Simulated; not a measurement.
In the unnamed program at the r²SCAN level (PAW), ZrSi₂ in the orthorhombic phase (Cmcm; Zr on 4c, Si on 4c, Si on 4c) relaxes to a = 3.690 Å, b = 14.867 Å, c = 3.665 Å. Against the elements it lies at -662 meV/atom, with no fitted shifts.

Electronic character: metallic (no gap).

Measured, for comparison: ΔH_f (eV/atom) -0.62 [room temperature; 298 K; as given in Amanda Wang, Ryan Kingsbury, Matthew McDermott et al., Scientific Reports (2021), doi:10.1038/s41598-021-94550-5] against -0.66. The calculation is for a static lattice.

The cell was relaxed with r²SCAN under the symmetry of its start. No spin polarisation was allowed. The references are the lowest solids computed at this level, not always the standard phases. Scalar-relativistic: spin–orbit coupling is off unless named, which matters more the heavier the elements.

Potentials: the earlier of the program's two PAW sets. The files were generated under PBE; for other functionals the program regenerates the frozen cores, and for LDA and PBEsol the local potential too.
